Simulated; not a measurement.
**Question.** Li (bcc (W type), Im-3m) is relaxed with LDA (plane waves, PAW). What lattice parameters of the conventional cell result?

**Answer.** a = 3.362 Å.

Measured, for comparison: a (Å) 3.449 [static lattice; 0 K; as given in Gábor I. Csonka, John P. Perdew, Adrienn Ruzsinszky et al., Physical Review B (2009), arXiv:0903.4037] against 3.362. The calculation is for a static lattice.

The cell was relaxed with LDA under the symmetry of its start.

Potentials: the later of the program's two PAW sets.
